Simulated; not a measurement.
## Data sheet: ZrSi2 (DFT)

ZrSi2:
```yaml
crystal:
  lattice:
    - [1.84519, -7.43374, 0.00000]
    - [1.84519, 7.43374, 0.00000]
    - [0.00000, 0.00000, 3.66473]
  atoms:
    - { symbol: Zr, position: [0.89410, 0.10590, 0.25000] }
    - { symbol: Zr, position: [0.10590, 0.89410, 0.75000] }
    - { symbol: Si, position: [0.44827, 0.55173, 0.75000] }
    - { symbol: Si, position: [0.55173, 0.44827, 0.25000] }
    - { symbol: Si, position: [0.25022, 0.74978, 0.25000] }
    - { symbol: Si, position: [0.74978, 0.25022, 0.75000] }
```

Space group Cmcm (No. 63); conventional cell a = 3.6904 Å, b = 14.8675 Å, c = 3.6647 Å, α = β = γ = 90.00°.

Method: plane-wave PAW r²SCAN. Structure relaxed to zero pressure with the same functional. Other levels are named where they apply.

### Cell and energy

```json
{
 "volume_per_atom": "16.76 Å³",
 "density": "4.87 g/cm³",
 "Formation energy from the elements (no fitted shifts)": "-0.66 eV/atom"
}
```

### Electronic structure

```json
{
 "electronic_character": "metallic (no gap)",
 "Density of states at the Fermi level": "0.20 states/eV per atom (mean over ±0.08 eV)"
}
```

Measured values beside these (the calculation is for a static lattice, so differences also hold thermal and zero-point effects unless the basis says static lattice):

| quantity | measured | r²SCAN | basis and source |
|---|---|---|---|
| ΔH_f (eV/atom) | -0.62 | -0.66 | room temperature; 298 K; as given in Amanda Wang, Ryan Kingsbury, Matthew McDermott et al., Scientific Reports (2021), doi:10.1038/s41598-021-94550-5 |

The r²SCAN relaxation kept the symmetry of its start. The run is not spin-polarised. The references are the lowest solids computed at this level, not always the standard phases. Scalar-relativistic: spin–orbit coupling is off unless named, which matters more the heavier the elements.

Potentials: the earlier of the program's two PAW sets. The files were generated under PBE; for other functionals the program regenerates the frozen cores, and for LDA and PBEsol the local potential too.
